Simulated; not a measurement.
# AlB− (quartet): trial inputs and their diagnosis at distance B1–Al2 = 2.064 Å

3 inputs are run for AlB− (quartet) as typed; the log has to tell whether the result can be used and what must change.

Computed with an electronic-structure code, Gaussian basis. Level: the settings change from run to run.

20 further runs of the same task are left out: 2 for a mislabelled method, 16 that didn't finish, 2 set aside as unsound or not needed.

## (1) The system

The geometry derives from a PBE0/def2-TZVPD stationary point (not a proven minimum). One bond is set to the value named and the two fragments are kept rigid.

2 atoms, charge -1, spin multiplicity 4.

Atoms are counted from 1 here; the program's logs count them from 0.

Bond lengths: B1–Al2 2.064 Å.

## (2) Attempt 1

in.yaml reads:

```yaml
crystal:
  periodic: [false, false, false]
  atoms:
    - {symbol: B, position_ang: [0.000000, 0.000000, 0.000000]}
    - {symbol: Al, position_ang: [0.000000, 0.000000, 2.064300]}
basis:
  gaussian: {orbitals: def2-SVP}
total_charge: -1
magnetization: {spin_polarized: false, initial_magnetization: 3}
hamiltonian: {xc: {name: r2SCAN}}
correlation: {method: sc_nevpt2, electrons: outside_noble_gas, diis_vectors: 2}
accuracy: high
```

Command:

```sh
$ dft run in.yaml --threads 1 --pin off --events-out ev --progress --plain --max-ram 2393MiB
```

The program printed:

```text
Error: "diis_vectors" apply only to coupled cluster; leave them out
```

Wall time 0.03 s (1 thread of Arm Neoverse V1, shared host).

Diagnosis: The run was refused. It says: «"diis_vectors" apply only to coupled cluster».

## (3) Attempt 2

in.yaml reads:

```yaml
crystal:
  periodic: [false, false, false]
  atoms:
    - {symbol: B, position_ang: [0.000000, 0.000000, 0.000000]}
    - {symbol: Al, position_ang: [0.000000, 0.000000, 2.064300]}
basis:
  gaussian: {orbitals: cc-pVDZ}
total_charge: -1
magnetization: {spin_polarized: false, initial_magnetization: 3}
correlation: {method: fic_mrcisd_q, electrons: outside_noble_gas}
```

Same command.

The program printed:

```text
Error: this correlation method needs an active space: name one as the reference
```

Wall time 0.03 s (1 thread of Arm Neoverse V1, shared host).

Diagnosis: The run was refused. This method needs an active space and has none. To mend it, add an active_space block.

## (4) Attempt 3

in.yaml reads:

```yaml
crystal:
  periodic: [false, false, false]
  atoms:
    - {symbol: B, position_ang: [0.000000, 0.000000, 0.000000]}
    - {symbol: Al, position_ang: [0.000000, 0.000000, 2.064300]}
basis:
  gaussian: {orbitals: aug-cc-pVDZ}
total_charge: -1
magnetization: {spin_polarized: false, initial_magnetization: 9}
hamiltonian: {pseudopotentials: {relativity: none}}
correlation: {method: mp2, electrons: outside_noble_gas}
output: {forces: true}
```

The command is unchanged.

The program printed, shortened:

```text
Functional definition: HF
  name "HF"
  cite "Fock, Z. Phys. 61, 126 (1930) doi:10.1007/BF01340294"
  parent pbe
[...]
503 factors; integrals over basis functions are off by at most 6.3e-4 eV
[...]
mean field -7168.00569600 eV, -263.4193506791 hartree, gradient 1.1e-6 eV, S^2 24.750000; 20 other end points of the search recorded, 0 dependent functions left out
[...]
reference -7168.00569600 eV, -263.4193506791 hartree; 14, 5 occupied and 36, 45 virtual orbitals, 503 factors
second order -1.03696154 eV of doubles, -0.00240870 eV of singles
[...]
Total energy: -7169.04506623 eV, -263.4575468307 hartree
Atom 0 at     0.000000     0.000000     0.000000 Å, force    -0.000000    -0.000000    -4.251584 eV/Å
Atom 1 at     0.000000     0.000000     2.064300 Å, force     0.000000     0.000000     4.251584 eV/Å
Dipole moment:     0.000000    -0.000000    -2.172705 e Å
```

It took 5.5 s on 1 thread of Arm Neoverse V1, shared host.

Diagnosis: The run converged, which proves nothing about the input. Far too many unpaired electrons are asked for. Its energy belongs to the state of multiplicity 10, not to the quartet that was meant. To mend it, set initial_magnetization to that of the wanted state.

## (5) Summary

```
attempt                    level      ended                                           cause    time
      1     'sc_nevpt2'/def2-SVP    refused    "diis_vectors" apply only to coupled cluster  0.03 s
      2   'fic_mrcisd_q'/cc-pVDZ    refused  this method needs an active space and has none  0.03 s
      3  MP2 on ROHF/aug-cc-pVDZ  converged   far too many unpaired electrons are asked for   5.5 s
```

2 refused, 1 converged. The input that converges on a wrong geometry or spin is the dangerous one: no error points at it, so geometry and ⟨S²⟩ have to be checked.
